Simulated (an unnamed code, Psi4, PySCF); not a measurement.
Molecule: acetaldehyde, C$_{2}$H$_{4}$O, net charge 0, singlet state. SMILES: CC=O
Geometry: optimised at B3LYP-D3(BJ)/def2-TZVP (unnamed code).

PBE/6-31G* beside other levels, property by property. Terms: open shells spin-unrestricted; 6-311+G** with 5d; non-relativistic; spin-orbit terms left out; no dispersion term unless named; atomisation electronic, to ground-state atoms; six Cartesian d functions in 6-31G* and its kin unless marked 5d; frozen cores in correlated levels. CBS marks a two-point X^-3 extrapolation of the correlation energy; Hartree-Fock from the larger set. [CCSD(T)-MP2]/basis is that difference in the basis named. First-principles rows: single points at B3LYP-D3(BJ) geometries (unnamed code), with unscaled harmonic terms from B3LYP/6-31G* at its own minima, enthalpies of formation by atomisation with measured atoms.

Measured values: Active Thermochemical Tables 1.112 (ions: stationary electron), as tabulated in the package chemicals; Active Thermochemical Tables 1.112 (ions: stationary electron), as tabulated in the package chemicals; G2/97 table in ASE (Curtiss et al.); NIST CCCBDB, as tabulated in the package chemicals; they hold spin-orbit and core effects, anharmonicity. Coupled cluster (unnamed code) is a level with limits of its own, used here on species with T1 under 0.025 (0.045 for open shells) and stable references: (a) RI-MP2/CBS(aug-cc-pVTZ,aug-cc-pVQZ)+[CCSD(T)-MP2]/aug-cc-pVTZ; (b) RI-MP2/CBS(cc-pVTZ,cc-pVQZ)+[CCSD(T)-MP2]/cc-pVTZ.

| property | PBE/6-31G* (unnamed code) | B3LYP/6-311+G** (unnamed code) | M06-2X/6-31G* (5d) (PySCF) | wB97X-D/6-31G* (Psi4) | to compare with |
|---|---|---|---|---|---|
| C-C bond dissociation enthalpy at 298 K, to [CH]=O (CHO) + [CH3] (CH3) (kcal/mol) | 87.1 | 78.9 | 89.0 | 87.2 | 84.5 measured |
| atomisation energy (kcal/mol) | 696.3 | 670.9 | 676.5 | 676.8 | 676.5 coupled cluster (a) |
| size of the dipole moment (D) | 2.49 | 2.94 | 2.68 | 2.72 | 2.69 measured |
| proton affinity at O (heteroatom site), enthalpy at 298 K, to CC=[OH+] (kcal/mol) | 185.1 | 183.9 | 183.1 | 186.8 | 184.3 coupled cluster (b) |
| enthalpy of formation at 298 K (kcal/mol) | -58.3 | -32.9 | -38.6 | -38.8 | -39.5 measured |
| C-H bond dissociation enthalpy at 298 K, to C[C]=O + H atom (kcal/mol) | 86.2 | 86.7 | 89.6 | 88.7 | 89.3 measured |

As the rows show:
- C-C bond dissociation enthalpy at 298 K, to [CH]=O (CHO) + [CH3] (CH3): PBE/6-31G* lies 2.6 kcal/mol above the measured value.
- atomisation energy: PBE/6-31G* lies 19.8 kcal/mol above coupled cluster.
- size of the dipole moment: PBE/6-31G* lies 0.20 D below the measured value.
- proton affinity at O (heteroatom site), enthalpy at 298 K, to CC=[OH+]: PBE/6-31G* lies 0.8 kcal/mol above coupled cluster.
- enthalpy of formation at 298 K: PBE/6-31G* lies 18.8 kcal/mol below the measured value.
- C-H bond dissociation enthalpy at 298 K, to C[C]=O + H atom: PBE/6-31G* lies 3.1 kcal/mol below the measured value.

The properties are those with a value to compare with, at most eight drawn at random. No case is left out for the size of its miss. Left out are saddle points of the reference geometry, anions that the best level run finds unbound, excited spin states, species near biochemistry, cases with under five habitual levels, runs that failed or whose electronic state is in doubt, and table entries that another table contradicts.
